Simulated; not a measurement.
**AlC (doublet): correlated methods under varied settings at distance Al1–C2 = 3.643 Å**

Aim: run AlC (doublet) at one geometry under a spread of methods and options, and see what each costs and gives.

Method: the settings change from run to run; program: unnamed code, Gaussian basis.

29 further runs of the same task are left out: 6 for a known fault of the program, 22 that didn't finish, 1 set aside as unsound or not needed.

## (1) What is computed

The geometry derives from a PBE0/def2-TZVP stationary point (not a proven minimum). One bond is set to the value named and the two fragments are kept rigid.

2 atoms, charge 0, spin multiplicity 2.

Atoms are counted from 1 here; the program's logs count them from 0.

No contacts short enough for the rule that draws bonds.

Geometry (Å):

```xyz
2
CAl
Al    0.0000    0.0000    0.0000
C     0.0000    0.0000    3.6430
```

## (2) MP2 on ROHF/6-31++G**

The input, in.yaml:

```yaml
crystal:
  periodic: [false, false, false]
  atoms:
    - {symbol: Al, position_ang: [0.000000, 0.000000, 0.000000]}
    - {symbol: C, position_ang: [0.000000, 0.000000, 3.643000]}
basis:
  gaussian: {orbitals: "6-31++G**"}
magnetization: {spin_polarized: false, initial_magnetization: 1}
correlation: {method: mp2, electrons: outside_noble_gas}
accuracy: high
output: {forces: true}
```

Launch:

```console
dft run in.yaml --threads 1 --pin off --events-out ev --progress --plain --max-ram 2393MiB
```

The log of the run (excerpt; [...] marks lines left out):

```text
Functional definition: HF
  name "HF"
  cite "Fock, Z. Phys. 61, 126 (1930) doi:10.1007/BF01340294"
  parent pbe
[...]
676 factors; integrals over basis functions are off by at most 3.2e-9 eV
[...]
mean field -7604.73325586 eV, -279.4687924797 hartree, gradient 2.2e-8 eV, S^2 0.750000; 17 other end points of the search recorded, 0 dependent functions left out
[...]
unrestricted determinant -7606.77444760 eV, -279.5438048923 hartree, S^2 1.7761
6 core orbitals not correlated: weight in the atoms' cores, before any rotation towards them, 1.000 or more for the frozen orbitals, at most 0.000 for the correlated occupied ones
reference -7604.73325586 eV, -279.4687924797 hartree; 4, 3 occupied and 32, 33 virtual orbitals, 676 factors
second order -3.48237016 eV of doubles, -0.06432498 eV of singles
[...]
Total energy: -7608.27995101 eV, -279.5991311221 hartree
Atom 0 at     0.000000     0.000000     0.000000 Å, force    -0.000000     0.000000     1.059947 eV/Å
Atom 1 at     0.000000     0.000000     3.643000 Å, force     0.000000    -0.000000    -1.059947 eV/Å
Dipole moment:     0.000000    -0.000000    -0.857584 e Å
```

Wall time 3.4 s (1 thread of Arm Neoverse V1, shared host).

## (3) CISD/pcseg-2

The input, in.yaml:

```yaml
crystal:
  periodic: [false, false, false]
  atoms:
    - {symbol: Al, position_ang: [0.000000, 0.000000, 0.000000]}
    - {symbol: C, position_ang: [0.000000, 0.000000, 3.643000]}
basis:
  gaussian: {orbitals: pcseg-2}
magnetization: {spin_polarized: false, initial_magnetization: 1}
correlation: {active_space: {ras: {orbitals: [3, 1, 54], electrons: 7, max_holes: 2, max_particles: 2}, fixed_orbitals: true}}
accuracy: high
```

Same command.

The log of the run (excerpt; [...] marks lines left out):

```text
Functional definition: HF
  name "HF"
  cite "Fock, Z. Phys. 61, 126 (1930) doi:10.1007/BF01340294"
  parent pbe
[...]
795 factors; integrals over basis functions are off by at most 4.4e-9 eV
[...]
mean field -7605.22166642 eV, -279.4867412364 hartree, gradient 2.6e-8 eV, S^2 0.750000; 17 other end points of the search recorded, 0 dependent functions left out
reference -7605.22166642 eV, -279.4867412364 hartree; 10, 9 occupied and 54, 55 virtual orbitals, 795 factors
state -7609.97398711 eV, -279.6613858007 hartree
Total energy: -7609.97398711 eV, -279.6613858007 hartree
```

It took 6 s on 1 thread of Arm Neoverse V1, shared host.

From the report: 19,586 determinants.

## (4) MP2 on UHF/def2-SVPD

The input, in.yaml:

```yaml
crystal:
  periodic: [false, false, false]
  atoms:
    - {symbol: Al, position_ang: [0.000000, 0.000000, 0.000000]}
    - {symbol: C, position_ang: [0.000000, 0.000000, 3.643000]}
basis:
  gaussian: {orbitals: def2-SVPD}
magnetization: {spin_polarized: true, initial_magnetization: 1}
correlation: {method: mp2, electrons: valence}
```

The command is unchanged.

The log of the run (excerpt; [...] marks lines left out):

```text
Functional definition: HF
  name "HF"
  cite "Fock, Z. Phys. 61, 126 (1930) doi:10.1007/BF01340294"
  parent pbe
[...]
414 factors; integrals over basis functions are off by at most 4.0e-4 eV
[...]
mean field -7603.95145365 eV, -279.4400617784 hartree, gradient 2.1e-6 eV, S^2 1.790798; 29 other end points of the search recorded, 0 dependent functions left out
6 core orbitals not correlated: weight in the atoms' cores, before any rotation towards them, 1.000 or more for the frozen orbitals, at most 0.000 for the correlated occupied ones
reference -7603.95145365 eV, -279.4400617784 hartree; 4, 3 occupied and 34, 35 virtual orbitals, 414 factors
second order -2.38231262 eV of doubles, -0.00000000 eV of singles
Total energy: -7606.33376627 eV, -279.5276101524 hartree
```

Run time: 4.1 s. Hardware: 1 thread of Arm Neoverse V1, shared host.

From the report: ⟨S²⟩ of the determinant 1.791 (pure doublet: 0.75). The determinant is far from a pure spin state, so its energy mixes those of several spin states (harmless only where they are near-degenerate, as at dissociation).

## (5) CASCI(3,7)/cc-pVDZ

The input, in.yaml:

```yaml
crystal:
  periodic: [false, false, false]
  atoms:
    - {symbol: Al, position_ang: [0.000000, 0.000000, 0.000000]}
    - {symbol: C, position_ang: [0.000000, 0.000000, 3.643000]}
basis:
  gaussian: {orbitals: cc-pVDZ, fitting: {mean_field: def2-universal-jkfit}}
magnetization: {spin_polarized: false, initial_magnetization: 1}
correlation: {active_space: {window: {electrons: 3, orbitals: 7}, fixed_orbitals: true}}
```

The command is unchanged.

The log of the run:

```text
Functional definition: HF
  name "HF"
  cite "Fock, Z. Phys. 61, 126 (1930) doi:10.1007/BF01340294"
  parent pbe
  exchange = exact_x
  correlation = 0
203 factors; integrals over basis functions are off by at most 5.1e-2 eV
mean field evaluation 1: about -7604.0134 eV, gradient 1.1e1 eV
mean field evaluation 2: about -7598.1925 eV, gradient 3.0e1 eV
mean field evaluation 4: about -7603.7862 eV, gradient 1.1e1 eV
mean field evaluation 8: about -7605.1685 eV, gradient 7.7e-4 eV
mean field evaluation 16: about -7605.1681 eV, gradient 1.6e-1 eV
mean field evaluation 32: about -7602.1091 eV, gradient 2.1e1 eV
mean field evaluation 64: about -7605.1656 eV, gradient 6.2e-1 eV
mean field evaluation 96: about -7604.6579 eV, gradient 8.1e-1 eV
mean field -7605.16853194 eV, -279.4847885806 hartree, gradient 6.3e-7 eV, S^2 0.750000; 13 other end points of the search recorded, 0 dependent functions left out
reference -7605.16853194 eV, -279.4847885806 hartree; 10, 9 occupied and 22, 23 virtual orbitals, 203 factors
state -7606.58067298 eV, -279.5366838064 hartree
Total energy: -7606.58067298 eV, -279.5366838064 hartree
```

Wall time 0.69 s (1 thread of Arm Neoverse V1, shared host).

From the report: 36 determinants; active occupations 1.57, 1.00, 0.42, 0.01, 0.00, 0.00, 0.00.

## (6) CISDT/cc-pVDZ

The input, in.yaml:

```yaml
crystal:
  periodic: [false, false, false]
  atoms:
    - {symbol: Al, position_ang: [0.000000, 0.000000, 0.000000]}
    - {symbol: C, position_ang: [0.000000, 0.000000, 3.643000]}
basis:
  gaussian: {orbitals: cc-pVDZ}
magnetization: {spin_polarized: false, initial_magnetization: 1}
correlation: {active_space: {ras: {orbitals: [3, 1, 22], electrons: 7, max_holes: 3, max_particles: 3}, fixed_orbitals: true}}
```

Same command.

The log of the run:

```text
Functional definition: HF
  name "HF"
  cite "Fock, Z. Phys. 61, 126 (1930) doi:10.1007/BF01340294"
  parent pbe
  exchange = exact_x
  correlation = 0
315 factors; integrals over basis functions are off by at most 6.1e-4 eV
mean field evaluation 1: about -7604.0131 eV, gradient 1.1e1 eV
mean field evaluation 2: about -7604.0136 eV, gradient 1.1e1 eV
mean field evaluation 4: about -7602.7028 eV, gradient 1.6e1 eV
mean field evaluation 8: about -7605.1692 eV, gradient 8.7e-2 eV
mean field evaluation 16: about -7602.8402 eV, gradient 6.6e0 eV
mean field evaluation 32: about -7604.7883 eV, gradient 2.1e-6 eV
mean field evaluation 64: about -7604.8010 eV, gradient 5.7e-4 eV
mean field evaluation 96: about -7604.6642 eV, gradient 2.3e-1 eV
mean field evaluation 128: about -7604.7903 eV, gradient 5.5e-1 eV
mean field -7605.16831359 eV, -279.4847805563 hartree, gradient 2.0e-6 eV, S^2 0.750000; 12 other end points of the search recorded, 0 dependent functions left out
reference -7605.16831359 eV, -279.4847805563 hartree; 10, 9 occupied and 22, 23 virtual orbitals, 315 factors
state -7610.18061504 eV, -279.6689792372 hartree
Total energy: -7610.18061504 eV, -279.6689792372 hartree
```

Run time: 4.7 s. Hardware: 1 thread of Arm Neoverse V1, shared host.

From the report: 62,142 determinants.

## (7) CISD/cc-pVTZ-DK

The input, in.yaml:

```yaml
crystal:
  periodic: [false, false, false]
  atoms:
    - {symbol: Al, position_ang: [0.000000, 0.000000, 0.000000]}
    - {symbol: C, position_ang: [0.000000, 0.000000, 3.643000]}
basis:
  gaussian: {orbitals: cc-pVTZ-DK}
magnetization: {spin_polarized: false, initial_magnetization: 1}
correlation: {active_space: {ras: {orbitals: [3, 1, 54], electrons: 7, max_holes: 2, max_particles: 2}, fixed_orbitals: true}}
```

The command is unchanged.

The log of the run (excerpt; [...] marks lines left out):

```text
Functional definition: HF
  name "HF"
  cite "Fock, Z. Phys. 61, 126 (1930) doi:10.1007/BF01340294"
  parent pbe
[...]
389 factors; integrals over basis functions are off by at most 1.2e-3 eV
[...]
mean field -7617.75645875 eV, -279.9473863583 hartree, gradient 7.3e-6 eV, S^2 0.750000; 15 other end points of the search recorded, 0 dependent functions left out
reference -7617.75645875 eV, -279.9473863583 hartree; 10, 9 occupied and 54, 55 virtual orbitals, 389 factors
state -7622.73701893 eV, -280.1304185689 hartree
Total energy: -7622.73701893 eV, -280.1304185689 hartree
Relativity: scalar
```

It took 4.8 s on 1 thread of Arm Neoverse V1, shared host.

From the report: 19,586 determinants.

## (8) CCSDT(Q) on ROHF/cc-pVDZ

The input, in.yaml:

```yaml
crystal:
  periodic: [false, false, false]
  atoms:
    - {symbol: Al, position_ang: [0.000000, 0.000000, 0.000000]}
    - {symbol: C, position_ang: [0.000000, 0.000000, 3.643000]}
basis:
  gaussian: {orbitals: cc-pVDZ}
magnetization: {spin_polarized: false, initial_magnetization: 1}
hamiltonian: {pseudopotentials: {relativity: scalar}}
correlation: {method: ccsdt_q, electrons: valence}
accuracy: high
```

The command is unchanged.

The log of the run (excerpt; [...] marks lines left out):

```text
Functional definition: HF
  name "HF"
  cite "Fock, Z. Phys. 61, 126 (1930) doi:10.1007/BF01340294"
  parent pbe
[...]
590 factors; integrals over basis functions are off by at most 2.3e-9 eV
[...]
mean field -7616.31072394 eV, -279.8942565840 hartree, gradient 1.9e-8 eV, S^2 0.750000; 20 other end points of the search recorded, 0 dependent functions left out
[...]
determinant -7616.31072394 eV, -279.8942565840 hartree, with singles and doubles -7621.41930885 eV, -280.0819936168 hartree
determinant -7615.94381220 eV, -279.8807728264 hartree, with singles and doubles -7620.08644714 eV, -280.0330118525 hartree
determinant -7615.93054850 eV, -279.8802853942 hartree, with singles and doubles -7620.05882342 eV, -280.0319966994 hartree
determinant -7615.80605840 eV, -279.8757104674 hartree, with singles and doubles -7619.93237095 eV, -280.0273496566 hartree
[...]
determinant -7613.35080588 eV, -279.7854816017 hartree, with singles and doubles -7617.94913215 eV, -279.9544669752 hartree
determinant -7616.31072394 eV, -279.8942565840 hartree, with singles and doubles -7621.53402248 eV, -280.0862092647 hartree
unrestricted determinant -7618.42495809 eV, -279.9719532557 hartree, S^2 1.7828
6 core orbitals not correlated: weight in the atoms' cores, before any rotation towards them, 1.000 or more for the frozen orbitals, at most 0.000 for the correlated occupied ones
reference -7616.31072394 eV, -279.8942565840 hartree; 4, 3 occupied and 22, 23 virtual orbitals, 590 factors
second order -3.49789347 eV of doubles, -0.07246775 eV of singles
cycle   1  -4.18518226 eV  change   -8.7e-1 eV  update   1.4e-1
[...]
cycle 112  -5.51876936 eV  change  -2.3e-10 eV  update  6.8e-10
perturbative correction -0.03285269 eV, -0.0012073142 hartree
WARN: these amplitudes may be one of several solutions (largest doubles amplitude 0.48, level shift 1.29 eV)
Total energy: -7621.86234599 eV, -280.0982749314 hartree
Relativity: scalar
```

Run time: 18 s. Hardware: 1 thread of Arm Neoverse V1, shared host.

From the report: correlation -5.5516 eV; T1 0.098; largest double amplitude 0.48. The report flags that the cluster equations may have other roots.

## (9) MP2 on UHF/STO-3G

The input, in.yaml:

```yaml
crystal:
  periodic: [false, false, false]
  atoms:
    - {symbol: Al, position_ang: [0.000000, 0.000000, 0.000000]}
    - {symbol: C, position_ang: [0.000000, 0.000000, 3.643000]}
basis:
  gaussian: {orbitals: STO-3G, fitting: {mean_field: def2-universal-jkfit}}
magnetization: {spin_polarized: true, initial_magnetization: 1}
correlation: {method: mp2, electrons: all}
```

The command is unchanged.

The log of the run (excerpt; [...] marks lines left out):

```text
Functional definition: HF
  name "HF"
  cite "Fock, Z. Phys. 61, 126 (1930) doi:10.1007/BF01340294"
  parent pbe
[...]
203 factors; integrals over basis functions are off by at most 7.0e-3 eV
[...]
mean field -7512.00362520 eV, -276.0610414070 hartree, gradient 1.3e-6 eV, S^2 1.750951; 22 other end points of the search recorded, 0 dependent functions left out
reference -7512.00362520 eV, -276.0610414070 hartree; 10, 9 occupied and 4, 5 virtual orbitals, 203 factors
second order -0.80714508 eV of doubles, -0.00000000 eV of singles
Total energy: -7512.81077028 eV, -276.0907034418 hartree
```

Run time: 0.57 s. Hardware: 1 thread of Arm Neoverse V1, shared host.

From the report: ⟨S²⟩ of the determinant 1.751 (pure doublet: 0.75). The determinant is far from a pure spin state, so its energy mixes those of several spin states (harmless only where they are near-degenerate, as at dissociation).

## (10) HF/def2-SVP

The input, in.yaml:

```yaml
crystal:
  periodic: [false, false, false]
  atoms:
    - {symbol: Al, position_ang: [0.000000, 0.000000, 0.000000]}
    - {symbol: C, position_ang: [0.000000, 0.000000, 3.643000]}
basis:
  gaussian: {orbitals: def2-SVP}
magnetization: {spin_polarized: true, initial_magnetization: 1}
hamiltonian: {xc: hf}
output: {forces: true, orbitals: {seedname: orbitals}}
```

Launched as before.

The log of the run (excerpt; [...] marks lines left out):

```text
Functional definition: HF
  name "HF"
  cite "Fock, Z. Phys. 61, 126 (1930) doi:10.1007/BF01340294"
  parent pbe
[...]
302 factors; integrals over basis functions are off by at most 4.1e-4 eV
[...]
mean field -7603.87992752 eV, -279.4374332415 hartree, gradient 9.1e-9 eV, S^2 1.778344; 11 other end points of the search recorded, 0 dependent functions left out
[...]
reference -7603.87992752 eV, -279.4374332415 hartree; 10, 9 occupied and 22, 23 virtual orbitals, 302 factors
Total energy: -7603.87992752 eV, -279.4374332415 hartree
Atom 0 at     0.000000     0.000000     0.000000 Å, force    -0.000000     0.000000     0.106443 eV/Å
Atom 1 at     0.000000     0.000000     3.643000 Å, force     0.000000    -0.000000    -0.106443 eV/Å
Dipole moment:    -0.000000    -0.000000    -0.234670 e Å
```

Run time: 1.5 s. Hardware: 1 thread of Arm Neoverse V1, shared host.

From the report: ⟨S²⟩ of the determinant 1.778 (pure doublet: 0.75). The determinant is far from a pure spin state, so its energy mixes those of several spin states (harmless only where they are near-degenerate, as at dissociation).

## (11) The runs in one table

Where basis and cores are those of an earlier FCI/cc-pVDZ run (-7610.7181 eV), and the state is the same kind, the miss against it is given. † marks a result that the program doubts.

| level | correlated | functions | energy (eV) | from FCI (meV) | time |
| --- | --- | --- | --- | --- | --- |
| MP2 on ROHF/6-31++G** | outside noble gas | 42 | -7608.2800 |  | 3.4 s |
| CISD/pcseg-2 | valence | 64 | -7609.9740 |  | 6 s |
| MP2 on UHF/def2-SVPD | valence | 44 | -7606.3338 |  | 4.1 s |
| CASCI(3,7)/cc-pVDZ |  | 32 | -7606.5807 | 4137.4 | 0.69 s |
| CISDT/cc-pVDZ | outside noble gas | 32 | -7610.1806 | 537.5 | 4.7 s |
| CISD/cc-pVTZ-DK | outside noble gas | 64 | -7622.7370 |  | 4.8 s |
| CCSDT(Q) on ROHF/cc-pVDZ (relativity set) † | valence | 32 | -7621.8623 |  | 18 s |
| MP2 on UHF/STO-3G | all | 14 | -7512.8108 |  | 0.57 s |
| HF/def2-SVP |  | 32 | -7603.8799 |  | 1.5 s |

## (12) Summary of results

| quantity | value |
| --- | --- |
| runs | 9 |
| quickest | MP2 on UHF/STO-3G, 0.57 s |
| slowest | CCSDT(Q) on ROHF/cc-pVDZ (relativity set) †, 18 s |

What this shows: Total energies in different bases, with other cores or another treatment of relativity can't be set against each other. CCSDT(Q) on ROHF/cc-pVDZ (relativity set) † took 32 times as long as MP2 on UHF/STO-3G; the jobs differ in more than the method. Hartree-Fock, CASSCF and CASCI lack dynamic correlation by design.
